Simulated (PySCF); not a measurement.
# C₃H₃+: electronic structure in real space

Aim: take C₃H₃+ and compute its lowest excited states, measure its response to a uniform field and see where an electron leaves and enters.

The runs use PySCF 2.14.0; levels as typed in each script, gas phase, geometry from GFN2-xTB.

## Step 1: The starting structure

SMILES `[CH+]1C=C1`, 6 atoms, charge 1, spin multiplicity 1.

Bond lengths: C1–C2 1.378 Å, C1–C3 1.378 Å, C1–H4 1.073 Å, C2–C3 1.378 Å, C2–H5 1.073 Å, C3–H6 1.073 Å. Angles: C2–C1–C3 60.0°, C2–C1–H4 150.0°, C3–C1–H4 150.0°, C1–C2–C3 60.0°, C1–C2–H5 150.0°, C3–C2–H5 150.0°, C1–C3–C2 60.0°, C1–C3–H6 150.0°, C2–C3–H6 150.0°.

As a file:

```xyz
6
C3H3
C    -0.7268    0.3233    0.0000
C     0.0834   -0.7911    0.0000
C     0.6434    0.4677    0.0000
H    -1.7074    0.7595    0.0000
H     0.1959   -1.8584    0.0000
H     1.5115    1.0989    0.0000
```

## Step 2: Excited states (M06-2X/aug-cc-pvdz)

The input, input.py:

```python
import numpy as np
from pyscf import gto, scf, dft, tdscf
from pyscf.scf import atom_ks, atom_hf
from scipy.linalg import block_diag

def solve(mol, dm0=None, hcore=None):
    mf = (dft.UKS if mol.spin else dft.RKS)(mol, xc='m062x')
    mf.grids.level = 3
    mf = mf.density_fit(auxbasis='def2-universal-jkfit')
    mf.conv_tol, mf.max_cycle = 1e-8, 80
    if hcore is not None:
        mf.get_hcore = lambda *args: hcore
    mf.kernel(dm0)
    if not mf.converged:
        mf = mf.newton().run(mf.mo_coeff, mf.mo_occ, max_cycle=30)
    assert mf.converged, 'SCF not converged'
    return mf

mol = gto.M(atom='''
C     -0.72677     0.32331     0.00000
C      0.08339    -0.79105     0.00000
C      0.64338     0.46774     0.00000
H     -1.70739     0.75955     0.00000
H      0.19590    -1.85842     0.00000
H      1.51149     1.09886     0.00000
''', basis='aug-cc-pvdz', charge=1, spin=0, verbose=4)
mf = solve(mol)
td = mf.TDDFT()
td.nstates, td.singlet, td.conv_tol = 4, True, 1e-5
td.kernel()
td.analyze()
x, y = np.array([p[0] for p in td.xy]), np.array([p[1] + 0 * p[0] for p in td.xy])
f, mu = td.oscillator_strength(), td.transition_dipole()
nto = [td.get_nto(state=i + 1, verbose=4) for i in range(len(td.e))]
# spherically averaged free atoms, for the promolecule
atm = atom_ks.get_atm_nrks(mol, xc='m062x')
pro = block_diag(*[(atm[a[0]][2] * atm[a[0]][3]) @ atm[a[0]][2].T for a in mol._atom])
np.savez('result.npz', e=td.e, f=f, ok=td.converged, w=[n[0] for n in nto], nto=[n[1] for n in nto], x=x, y=y, c=mf.mo_coeff, occ=mf.mo_occ, eps=mf.mo_energy, pro=pro, mu=mu)
```

The run is started by

```
$ OMP_NUM_THREADS=1 python input.py
```

Output:

```text
[ENV] PYSCF_TMPDIR <dir>
[ENV] PYSCF_MAX_MEMORY 1375
[INPUT] verbose = 4
[INPUT] num. atoms = 6
[INPUT] num. electrons = 20
[INPUT] charge = 1
[INPUT] spin (= nelec alpha-beta = 2S) = 0
[INPUT] symmetry False subgroup None
[INPUT] Mole.unit = angstrom
[INPUT] Symbol           X                Y                Z      unit          X                Y                Z       unit  Magmom
[INPUT]  1 C     -0.726770000000   0.323310000000   0.000000000000 AA   -1.373396255550   0.610967353333   0.000000000000 Bohr   0.0
[INPUT]  2 C      0.083390000000  -0.791050000000   0.000000000000 AA    0.157584261527  -1.494867850837   0.000000000000 Bohr   0.0
[INPUT]  3 C      0.643380000000   0.467740000000   0.000000000000 AA    1.215811994023   0.883900497504   0.000000000000 Bohr   0.0
[INPUT]  4 H     -1.707390000000   0.759550000000   0.000000000000 AA   -3.226499487821   1.435341477913   0.000000000000 Bohr   0.0
[INPUT]  5 H      0.195900000000  -1.858420000000   0.000000000000 AA    0.370197347802  -3.511904824414   0.000000000000 Bohr   0.0
[INPUT]  6 H      1.511490000000   1.098860000000   0.000000000000 AA    2.856302140019   2.076544449240   0.000000000000 Bohr   0.0

nuclear repulsion = 58.8894194306056
number of shells = 39
number of NR pGTOs = 138
number of NR cGTOs = 96
basis = aug-cc-pvdz
ecp = {}

******** <class 'pyscf.df.df_jk.DFRKS'> ********
method = DFRKS
initial guess = minao
damping factor = 0
level_shift factor = 0
DIIS = <class 'pyscf.scf.diis.CDIIS'>
diis_start_cycle = 1
diis_space = 8
diis_damp = 0
SCF conv_tol = 1e-08
SCF conv_tol_grad = None
SCF max_cycles = 80
direct_scf = False
XC library pyscf.dft.libxc version 7.0.0
    S. Lehtola, C. Steigemann, M. J.T. Oliveira, and M. A.L. Marques.,  SoftwareX 7, 1–5 (2018)
XC functionals = m062x
    Y. Zhao and D. G. Truhlar.,  Theor. Chem. Acc. 120, 215 (2008)
    Y. Zhao and D. G. Truhlar.,  Theor. Chem. Acc. 120, 215 (2008)
radial grids:
    Treutler-Ahlrichs [JCP 102, 346 (1995); DOI:10.1063/1.469408] (M4) radial grids

becke partition: Becke, JCP 88, 2547 (1988); DOI:10.1063/1.454033
pruning grids: <function nwchem_prune at 0xea06d135b600>
grids dens level: 3
symmetrized grids: False
atomic radii adjust function: <function treutler_atomic_radii_adjust at 0xea06d1390540>
small_rho_cutoff = 0
Set gradient conv threshold to 0.0001
Initial guess from minao.
tot grids = 71784
******** <class 'pyscf.df.df.DF'> ********
auxbasis = def2-universal-jkfit
init E= -116.616498048279
  HOMO = -0.374783654877537  LUMO = -0.0609976480887931  gap/eV = 8.53855
cycle= 1 E= -115.668791363415  delta_E= 0.948  |g|= 0.241  |ddm|=  4.6
  HOMO = -0.740763933274583  LUMO = -0.296174533959406  gap/eV = 12.09789
cycle= 2 E= -115.68902612384  delta_E= -0.0202  |g|= 0.119  |ddm|= 0.537
  HOMO = -0.692023415841348  LUMO = -0.251516788653215  gap/eV = 11.98680
cycle= 3 E= -115.692724966049  delta_E= -0.0037  |g|= 0.0216  |ddm|= 0.383
  HOMO = -0.69397532850365  LUMO = -0.252009463029677  gap/eV = 12.02650
cycle= 4 E= -115.692863510137  delta_E= -0.000139  |g|= 0.00228  |ddm|= 0.0709
  HOMO = -0.69403516070406  LUMO = -0.25194833389629  gap/eV = 12.02980
cycle= 5 E= -115.692865207921  delta_E= -1.7e-06  |g|= 0.00024  |ddm|= 0.0141
  HOMO = -0.694066763075961  LUMO = -0.251971449810264  gap/eV = 12.03003
cycle= 6 E= -115.692865233702  delta_E= -2.58e-08  |g|= 4.05e-05  |ddm|= 0.00151
  HOMO = -0.694077167970494  LUMO = -0.251974173116695  gap/eV = 12.03024
cycle= 7 E= -115.692865234036  delta_E= -3.34e-10  |g|= 3.49e-05  |ddm|= 0.000155
  HOMO = -0.694074532213636  LUMO = -0.25197990223382  gap/eV = 12.03001
Extra cycle  E= -115.692865233927  delta_E= 1.08e-10  |g|= 4.1e-05  |ddm|= 0.000105
converged SCF energy = -115.692865233927

******** <class 'pyscf.tdscf.rks.TDDFT'> for <class 'pyscf.df.df_jk.DFRKS'> ********
nstates = 4 singlet
deg_eia_thresh = 1.000e-03
wfnsym = None
conv_tol = 1e-05
eigh lindep = 1e-12
eigh level_shift = 0
eigh max_cycle = 100

Excitation energies (eV)
[6.63852973 7.13245116 7.13315079 7.43461311]

** Singlet excitation energies and oscillator strengths **
Excited State   1:      6.63853 eV    186.76 nm  f=0.0000
       9 -> 11       -0.47090
       9 -> 12        0.14443
      10 -> 11        0.14520
      10 -> 12        0.47017
Excited State   2:      7.13245 eV    173.83 nm  f=0.0000
       9 -> 11        0.23528
       9 -> 12        0.43414
      10 -> 11       -0.43805
      10 -> 12        0.23754
Excited State   3:      7.13315 eV    173.81 nm  f=0.0000
       9 -> 11       -0.43650
       9 -> 12        0.23468
      10 -> 11       -0.23814
      10 -> 12       -0.43570
Excited State   4:      7.43461 eV    166.77 nm  f=0.0001
       9 -> 11        0.14578
       9 -> 12        0.47809
      10 -> 11        0.47254
      10 -> 12       -0.14679

** Transition electric dipole moments (AU) **
state          X           Y           Z        Dip. S.      Osc.
  1        -0.0000      0.0000      0.0000      0.0000      0.0000
  2         0.0000      0.0000      0.0002      0.0000      0.0000
  3         0.0000      0.0000      0.0002      0.0000      0.0000
  4         0.0000      0.0000     -0.0216      0.0005      0.0001

** Transition velocity dipole moments (imaginary part, AU) **
state          X           Y           Z        Dip. S.      Osc.
  1         0.0000      0.0000      0.0000      0.0000      0.0000
  2         0.0000      0.0000      0.0001      0.0000      0.0000
  3         0.0000      0.0000      0.0001      0.0000      0.0000
  4        -0.0000     -0.0000     -0.0010      0.0000      0.0000

** Transition magnetic dipole moments (imaginary part, AU) **
state          X           Y           Z
  1         0.0015      0.0013     -0.0000
  2        -1.1039     -1.4943     -0.0000
  3         1.4940     -1.1034     -0.0000
  4         0.0003     -0.0100      0.0000
State 1: 6.63853 eV  NTO largest component 0.4985352351133323
    occ-NTO: 0.840246 (MO #9) + -0.526974 (MO #10)
    vir-NTO: 0.959011 (MO #11)
State 2: 7.13245 eV  NTO largest component 0.5053916404675407
    occ-NTO: 0.990175 (MO #10)
    vir-NTO: 0.917948 (MO #11) + -0.382417 (MO #12)
State 3: 7.13315 eV  NTO largest component 0.502500355952407
    occ-NTO: 0.379021 (MO #9) + 0.921871 (MO #10)
    vir-NTO: 0.769746 (MO #11) + 0.629751 (MO #12)
State 4: 7.43461 eV  NTO largest component 0.5050019560777077
    occ-NTO: 0.969499 (MO #9)
    vir-NTO: 0.994673 (MO #12)
Spherically averaged atomic KS for {'H', 'C'}

******** <class 'pyscf.scf.atom_ks.AtomSphAverageRKS'> ********
method = AtomSphAverageRKS
initial guess = vsap
damping factor = 0
level_shift factor = 0
diis_start_cycle = 1
diis_space = 12
SCF conv_tol = 1e-09
SCF conv_tol_grad = None
SCF max_cycles = 50
direct_scf = True
direct_scf_tol = 1e-13
XC library pyscf.dft.libxc version 7.0.0
    S. Lehtola, C. Steigemann, M. J.T. Oliveira, and M. A.L. Marques.,  SoftwareX 7, 1–5 (2018)
XC functionals = m062x
    Y. Zhao and D. G. Truhlar.,  Theor. Chem. Acc. 120, 215 (2008)
    Y. Zhao and D. G. Truhlar.,  Theor. Chem. Acc. 120, 215 (2008)
radial grids:
    Treutler-Ahlrichs [JCP 102, 346 (1995); DOI:10.1063/1.469408] (M4) radial grids

becke partition: Becke, JCP 88, 2547 (1988); DOI:10.1063/1.454033
pruning grids: <function nwchem_prune at 0xea06d135b600>
grids dens level: 3
symmetrized grids: False
atomic radii adjust function: <function treutler_atomic_radii_adjust at 0xea06d1390540>
User specified grid scheme (100, 434)
small_rho_cutoff = 0
Set gradient conv threshold to 3.16228e-05
tot grids = 24752
init E= 21.2988984838983
cycle= 1 E= 21.2549151333911  delta_E= -0.044  |g|=    0  |ddm|= 0.614
cycle= 2 E= 21.2422341404823  delta_E= -0.0127  |g|=    0  |ddm|= 0.429
cycle= 3 E= 21.2268790181932  delta_E= -0.0154  |g|=    0  |ddm|= 0.218
cycle= 4 E= 21.2265860147052  delta_E= -0.000293  |g|=    0  |ddm|= 0.0606
cycle= 5 E= 21.2263041168818  delta_E= -0.000282  |g|=    0  |ddm|= 0.0306
cycle= 6 E= 21.2262975579606  delta_E= -6.56e-06  |g|=    0  |ddm|= 0.00903
cycle= 7 E= 21.2262914327019  delta_E= -6.13e-06  |g|=    0  |ddm|= 0.00452
cycle= 8 E= 21.2262912870057  delta_E= -1.46e-07  |g|=    0  |ddm|= 0.00135
cycle= 9 E= 21.2262911515486  delta_E= -1.35e-07  |g|=    0  |ddm|= 0.000673
cycle= 10 E= 21.2262911483171  delta_E= -3.23e-09  |g|=    0  |ddm|= 0.0002
cycle= 11 E= 21.2262911452306  delta_E= -3.09e-09  |g|=    0  |ddm|= 7.15e-05
cycle= 12 E= 21.2262911451807  delta_E= -4.99e-11  |g|=    0  |ddm|= 7.12e-06
Extra cycle  E= 21.2262911451769  delta_E= -3.79e-12  |g|=    0  |ddm|= 6.89e-06
Atomic HF for atom  C  converged. SCF energy = 21.2262911451769

******** <class 'pyscf.scf.atom_ks.AtomSphAverageRKS'> ********
method = AtomSphAverageRKS
initial guess = vsap
damping factor = 0
level_shift factor = 0
diis_start_cycle = 1
diis_space = 12
SCF conv_tol = 1e-09
SCF conv_tol_grad = None
SCF max_cycles = 50
direct_scf = True
direct_scf_tol = 1e-13
XC library pyscf.dft.libxc version 7.0.0
    S. Lehtola, C. Steigemann, M. J.T. Oliveira, and M. A.L. Marques.,  SoftwareX 7, 1–5 (2018)
XC functionals = m062x
    Y. Zhao and D. G. Truhlar.,  Theor. Chem. Acc. 120, 215 (2008)
    Y. Zhao and D. G. Truhlar.,  Theor. Chem. Acc. 120, 215 (2008)
radial grids:
    Treutler-Ahlrichs [JCP 102, 346 (1995); DOI:10.1063/1.469408] (M4) radial grids

becke partition: Becke, JCP 88, 2547 (1988); DOI:10.1063/1.454033
pruning grids: <function nwchem_prune at 0xea06d135b600>
grids dens level: 3
symmetrized grids: False
atomic radii adjust function: <function treutler_atomic_radii_adjust at 0xea06d1390540>
User specified grid scheme (100, 434)
small_rho_cutoff = 0
Set gradient conv threshold to 3.16228e-05
tot grids = 26240
init E= 58.4893967308345
cycle= 1 E= 58.474207339558  delta_E= -0.0152  |g|=    0  |ddm|= 0.258
cycle= 2 E= 58.4738156781701  delta_E= -0.000392  |g|=    0  |ddm|= 0.0473
cycle= 3 E= 58.4738124052027  delta_E= -3.27e-06  |g|=    0  |ddm|= 0.00358
cycle= 4 E= 58.4738123728338  delta_E= -3.24e-08  |g|=    0  |ddm|= 0.000418
cycle= 5 E= 58.4738123725185  delta_E= -3.15e-10  |g|=    0  |ddm|= 3.48e-05
Extra cycle  E= 58.4738123725154  delta_E= -3.08e-12  |g|=    0  |ddm|= 3.93e-06
Atomic HF for atom  H  converged. SCF energy = 58.4738123725154
```

Wall time 8.9 min (1 thread of Arm Neoverse N1, shared host); peak memory 0.66 GiB.

The free atoms at the end serve only for the promolecule density; their printed energies are not used.

## Step 3: Analysis of result.npz

Full linear response singlet states:

| state | energy (eV) | f | leading pair's weight |
| --- | --- | --- | --- |
| S1 | 6.64 | 0.000 | 0.50 |
| S2 | 7.13 | 0.000 | 0.51 |
| S3 | 7.13 | 0.000 | 0.50 |
| S4 | 7.43 | 0.000 | 0.51 |

(Part 1 of 3 ends here.)
